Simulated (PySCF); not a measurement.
Reproducing measurements on C2H4O

**Experimental background.**

NIST CCCBDB Release 22 (SRD 101), experimental dipoles lists, for the gas: dipole moment (microwave Stark effect, vibrational ground state) 2.75 ± 0.006 D.

From NIST CCCBDB Release 22 (SRD 101), experimental polarizabilities, for the gas: mean polarisability 4.278 Å³.

The results are set against them at the end.

C2H4O.
SMILES with atom numbers: `[CH3:1][CH:2]=[O:3]` (hydrogens: H4, H5, H6 on C1; H7 on C2)

Geometry (PBE0-D3(BJ)/def2-TZVP, Å), atoms numbered from 1 in this order:
```xyz
7
C2H4O angstrom
C     -0.4815    0.0586    0.0328
C      1.0086    0.0404    0.1422
O      1.7229    0.9747   -0.0955
H     -0.9210   -0.2060    0.9997
H     -0.8353    1.0378   -0.2860
H     -0.8032   -0.7097   -0.6772
H      1.4448   -0.9284    0.4725
```

Runs made with PySCF (gas phase, on this PBE0-D3(BJ)/def2-TZVP geometry; no spin–orbit coupling):

```csv
level,job,basis functions,wall time
"PBE0-D3(BJ)/def2-TZVP, grid level 2",geometry optimisation from a GFN2-xTB start shaken at random,117,26 s
B97-2/pcSseg-2,shieldings,164,9.9 s
KT3/pcSseg-2,shieldings,164,15 s
PBE0/pcSseg-2,"shieldings, charges and field gradients, density and orbital grids written",164,14 s
wB97X-D/pcSseg-2,shieldings,164,13 s
CAM-B3LYP/aug-cc-pVTZ,"10 singlets by full TDDFT, 4 Tamm–Dancoff triplets, polarisability",230,24 s
PBE0/aug-cc-pVTZ,"10 singlets by full TDDFT, 4 Tamm–Dancoff triplets, polarisability, dynamic polarisability, density and orbital grids written",230,26 s
wB97X-D/aug-cc-pVTZ,"10 singlets by full TDDFT, 4 Tamm–Dancoff triplets, polarisability, ΔSCF ions",230,46 s
B3LYP/pcJ-2,spin–spin couplings from 7 perturbed nuclei,249,28 s
B97-2/pcJ-2,spin–spin couplings from 7 perturbed nuclei,249,28 s
PBE0/pcJ-2,spin–spin couplings from 7 perturbed nuclei,249,28 s
```

Hardware: an Arm Neoverse N1 with one thread, on a shared host.

## Comparison

**Dipole moment.** Measured: 2.75 D (NIST CCCBDB Release 22 (SRD 101), experimental dipoles).

```
                level  computed (D)  computed − measured (D)  % (from the printed values)
PBE0-D3(BJ)/def2-TZVP          2.81                    +0.06                           +2
       B97-2/pcSseg-2          2.85                    +0.10                           +4
         KT3/pcSseg-2          2.68                    -0.07                           -3
        PBE0/pcSseg-2          2.87                    +0.12                           +4
     wB97X-D/pcSseg-2          2.91                    +0.16                           +6
CAM-B3LYP/aug-cc-pVTZ          2.94                    +0.19                           +7
     PBE0/aug-cc-pVTZ          2.86                    +0.11                           +4
  wB97X-D/aug-cc-pVTZ          2.90                    +0.15                           +5
          B3LYP/pcJ-2          2.87                    +0.12                           +4
          B97-2/pcJ-2          2.85                    +0.10                           +4
           PBE0/pcJ-2          2.87                    +0.12                           +4
```

Closest is PBE0-D3(BJ)/def2-TZVP (+0.06 D), furthest CAM-B3LYP/aug-cc-pVTZ (+0.19 D); one molecule doesn't rank methods. The computed dipoles belong to one fixed geometry; measured ones are averaged over vibrations unless marked μe. Magnitudes are compared, not signs.

**Mean polarisability.** Measured: 4.278 Å³ (NIST CCCBDB Release 22 (SRD 101), experimental polarizabilities).

```
                level  computed (Å³)  computed − measured (Å³)  % (from the printed values)
CAM-B3LYP/aug-cc-pVTZ          4.485                    +0.207                           +5
     PBE0/aug-cc-pVTZ          4.511                    +0.233                           +5
  wB97X-D/aug-cc-pVTZ          4.479                    +0.201                           +5
```

Closest is wB97X-D/aug-cc-pVTZ (+0.201 Å³), furthest PBE0/aug-cc-pVTZ (+0.233 Å³); one molecule doesn't rank methods. All 3 levels lie above the measurement. The computed values are static and purely electronic, with core orbitals frozen in the response (1 au = 0.148185 Å³). The table of measured values doesn't say here whether a value is static or optical, or holds a vibrational part.

No measured geometry was used, and the causes of the misses weren't examined.
